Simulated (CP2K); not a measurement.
**CS (carbon monosulfide) at wB97X/cc-pVTZ**

Aim: the vertical ionisation energy of CS (carbon monosulfide) at wB97X/cc-pVTZ, from 2 runs. 

The results are computed with CP2K 2026.2.

5 further runs of the same task are left out: 4 that didn't finish, 1 set aside as unsound or not needed.

**The experiment to reproduce.**

From NIST CCCBDB, for the gas: dipole moment 1.98 D.

How close the calculation comes is told below.

## (1) The system as given

The species is CS (2 atoms), meant as a singlet with charge 0. As SMILES, `[C-]#[S+]`. The bond length is the measured one.

Bond lengths: C1–S2 1.535 Å.

## (2) A single-point energy at wB97X/cc-pVTZ

qs.inp reads:

```
&FORCE_EVAL
  METHOD QUICKSTEP
  &DFT
    BASIS_SET_FILE_NAME ./cc_pvtz.basis
    POTENTIAL_FILE_NAME POTENTIAL
    &QS
      METHOD GAPW
      EPS_DEFAULT 1.0E-10
    &END
    &MGRID
      CUTOFF 280
      REL_CUTOFF 50
      NGRIDS 4
    &END
    &POISSON
      PERIODIC NONE
      POISSON_SOLVER MULTIPOLE
    &END
    &SCF
      SCF_GUESS ATOMIC
      EPS_SCF 1.0E-07
      MAX_SCF 100
      ADDED_MOS 10
      &DIAGONALIZATION
        ALGORITHM STANDARD
      &END
      &MIXING
        METHOD DIRECT_P_MIXING
        ALPHA 0.4
      &END
    &END
    &XC
      &XC_FUNCTIONAL
        &HYB_GGA_XC_WB97X
        &END
      &END
      &HF
        FRACTION 1.0
        &SCREENING
          EPS_SCHWARZ 1.0E-10
        &END
        &INTERACTION_POTENTIAL
          POTENTIAL_TYPE MIX_CL
          SCALE_COULOMB 0.157706
          SCALE_LONGRANGE 0.842294
          OMEGA 0.3
        &END
        &MEMORY
          MAX_MEMORY 1050
        &END
      &END
    &END
    &PRINT
      &MOMENTS
        PERIODIC F
        REFERENCE COM
        MAX_MOMENT 1
      &END
      &MO ON
        ENERGIES T
        OCCUPATION_NUMBERS T
        NDIGITS 6
        &EACH
          QS_SCF 0
        &END
        ADD_LAST NUMERIC
      &END
      &LOWDIN ON
      &END
      &HIRSHFELD OFF
      &END
      &MO_MOLDEN ON
        NDIGITS 8
      &END
    &END
  &END
  &SUBSYS
    &CELL
      ABC 7 7 8.5
      PERIODIC NONE
    &END
    &COORD
      C      3.500000     3.500000     3.482530
      S      3.500000     3.500000     5.017470
    &END
    &KIND C
      BASIS_SET cc-pVTZ
      POTENTIAL ALL
      LEBEDEV_GRID 194
      RADIAL_GRID 100
    &END
    &KIND S
      BASIS_SET cc-pVTZ
      POTENTIAL ALL
      LEBEDEV_GRID 194
      RADIAL_GRID 100
    &END
  &END
&END

&GLOBAL
  PROJECT qs
  RUN_TYPE ENERGY
  PRINT_LEVEL MEDIUM
&END
```

Started as:

```bash
$ OMP_NUM_THREADS=1 cp2k.psmp -i qs.inp -o qs.out
```

The log of the run:

```text
CP2K| version string:                                       CP2K version 2026.2
[...]
 GLOBAL| Method name                                                        CP2K
[...]
 GLOBAL| Run type                                                         ENERGY
[...]
 DFT| Spin restricted Kohn-Sham (RKS) calculation                            RKS
 DFT| Multiplicity                                                             1
[...]
 DFT| Charge                                                                   0
[...]
 FUNCTIONAL| HYB_GGA_XC_WB97X:
[...]
 QS| Method:                                                                GAPW
[...]
 QS| Density cutoff [a.u.]:                                                140.0
[...]
 QS| Relative density cutoff [a.u.]:                                        25.0
[...]
                             - Atoms:                                          2
[...]
                             - Spherical basis functions:                     64
[...]
 Number of electrons:                                                         22
[...]
     1 P_Mix/Diag. 0.40E+00   10.5     0.90816846      -436.3196030743 -4.36E+02
[...]
    17 DIIS/Diag.  0.47E-07    0.6     0.00000005      -436.2208490088 -1.71E-13
  *** SCF run converged in    17 steps ***
[...]
  Overlap energy of the core charge distribution:               0.00000357325002
  Self energy of the core charge distribution:               -201.05623874789126
  Core Hamiltonian energy:                                   -236.02755244297694
  Hartree energy:                                              35.44856490549545
  Exchange-correlation energy:                                 -2.91886576244543
  Hartree-Fock Exchange energy:                                -7.67629332530446
[...]
                     Mulliken Population Analysis
 #  Atom  Element  Kind  Atomic population                           Net charge
       1     C        1          6.144497                             -0.144497
       2     S        2         15.855503                              0.144497
 # Total charge                             22.000000                 -0.000000
[...]
  Dipole moment [Debye]
    X=  0.8186636E-10 Y=  0.8185478E-10 Z=  0.1850654E+01  Total=      1.8506538
 ENERGY| Total FORCE_EVAL ( QS ) energy [hartree]           -436.220849008772461
[...]
```

Wall time 20 s (1 thread of Arm Neoverse V1, shared host); peak memory 0.36 GiB.

## (3) The doublet cation at the same level

gas.inp reads:

```
&force_eval
 method Quickstep
 &dft
  basis_set_file_name ./cc_pvtz.basis
  potential_file_name POTENTIAL
  charge 1
  multiplicity 2
  lsd T
  &qs
   method GAPW
   eps_default 1.0E-10
  &end qs
  &mgrid
   cutoff 280
   rel_cutoff 50
   ngrids 4
  &end mgrid
  &poisson
   periodic NONE
   poisson_solver MULTIPOLE
  &end poisson
  &scf
   scf_guess ATOMIC
   eps_scf 1.0E-06
   max_scf 50
   &ot
    minimizer DIIS
    preconditioner FULL_ALL
   &end ot
   &outer_scf
    eps_scf 1.0E-06
    max_scf 10
   &end outer_scf
  &end scf
  &xc
   &xc_functional
    &hyb_gga_xc_wb97x
    &end hyb_gga_xc_wb97x
   &end xc_functional
   &hf
    fraction 1.0
    &screening
     eps_schwarz 1.0E-10
    &end screening
    &interaction_potential
     potential_type MIX_CL
     scale_coulomb 0.157706
     scale_longrange 0.842294
     omega 0.3
    &end interaction_potential
    &memory
     max_memory 1050
    &end memory
   &end hf
  &end xc
  &print
   &moments
    periodic F
    reference COM
    max_moment 1
   &end moments
   &mo_cubes
    nlumo 3
    nhomo -1
    write_cube F
   &end mo_cubes
   &lowdin ON
   &end lowdin
   &hirshfeld OFF
   &end hirshfeld
   &mo_molden ON
    ndigits 8
    nlumo 3
   &end mo_molden
  &end print
 &end dft
 &subsys
  &cell
   abc 7 7 8.5
   periodic NONE
  &end cell
  &coord
   C      0.000000     0.000000     0.000000
   S      0.000000     0.000000     1.534941
  &end coord
  &topology
   &center_coordinates
   &end center_coordinates
  &end topology
  &kind C
   basis_set cc-pVTZ
   potential ALL
   lebedev_grid 194
   radial_grid 100
  &end kind
  &kind S
   basis_set cc-pVTZ
   potential ALL
   lebedev_grid 194
   radial_grid 100
  &end kind
 &end subsys
&end force_eval

&global
 project_name gas
 run_type ENERGY
 print_level MEDIUM
&end global
```

Started as:

```bash
$ OMP_NUM_THREADS=1 cp2k.psmp -i gas.inp -o gas.out
```

The log of the run (excerpt; [...] marks lines left out):

```text
CP2K| version string:                                       CP2K version 2026.2
[...]
 GLOBAL| Method name                                                        CP2K
[...]
 GLOBAL| Run type                                                         ENERGY
[...]
 DFT| Spin unrestricted (spin-polarized) Kohn-Sham calculation               UKS
 DFT| Multiplicity                                                             2
[...]
 DFT| Charge                                                                   1
[...]
 FUNCTIONAL| HYB_GGA_XC_WB97X:
[...]
 QS| Method:                                                                GAPW
[...]
 QS| Density cutoff [a.u.]:                                                140.0
[...]
 QS| Relative density cutoff [a.u.]:                                        25.0
[...]
                             - Atoms:                                          2
[...]
                             - Spherical basis functions:                     64
[...]
 Number of electrons:                                                         11
[...]
     1 OT DIIS     0.15E+00   11.0     0.30973899      -408.0512877663 -4.08E+02
[...]
    25 OT DIIS     0.15E+00    1.2     0.00000054      -435.8005081278 -2.25E-09
  *** SCF run converged in    25 steps ***
[...]
  Overlap energy of the core charge distribution:               0.00000357317980
  Self energy of the core charge distribution:               -201.05623874789126
  Core Hamiltonian energy:                                   -236.31640992813121
  Hartree energy:                                              35.91544842437330
  Exchange-correlation energy:                                 -2.77575533263147
  Hartree-Fock Exchange energy:                                -7.51476950662378
[...]
 WARNING : did not converge in ot_eigensolver
 number of iterations          299  exceeded maximum
 current gradient / target gradient   1.5046101833626104E-004  /    1.0000000000000001E-005
[...]
 WARNING : did not converge in ot_eigensolver
 number of iterations          299  exceeded maximum
 current gradient / target gradient   1.1156079869109945E-005  /    1.0000000000000001E-005
[...]
  Dipole moment [Debye]
    X=  0.1217753E-05 Y= -0.1721530E-04 Z= -0.7748878E+00  Total=      0.7748878
[...]
 HOMO - LUMO gap [eV] :    9.033343
 ENERGY| Total FORCE_EVAL ( QS ) energy [hartree]           -435.800508127754597
[...]
```

Wall time 1.7 min (1 thread of Arm Neoverse V1, shared host); peak memory 0.41 GiB.

## (4) What came out

At wB97X/cc-pVTZ:

| quantity | value |
| --- | --- |
| singlet CS: total energy | -436.22085 Eh |
| singlet CS: dipole moment | 1.85 D |
| singlet CS: HOMO energy | -11.35 eV |
| singlet CS: LUMO energy | 0.12 eV |
| singlet CS: HOMO–LUMO gap | 11.47 eV |
| doublet cation: total energy | -435.80051 Eh |
| doublet cation: HOMO energy (highest over α and β) | -20.59 eV |
| doublet cation: LUMO energy (lowest over α and β) | -11.55 eV |
| doublet cation: ⟨S²⟩ | 0.855 |
| vertical ionisation energy (to the doublet cation) | 11.438 eV |

The vertical ionisation energy comes to 11.44 eV (1104 kJ/mol). The negative HOMO energy of the first species, 11.35 eV, lies 0.09 eV below that difference. At wB97X/cc-pVTZ: The measured dipole moment is 1.98 D (NIST CCCBDB); the computed value is 0.13 D (7 %) too low. ⟨S²⟩ (doublet cation) is 0.85 where a pure doublet has 0.75: the reference is spin-contaminated.
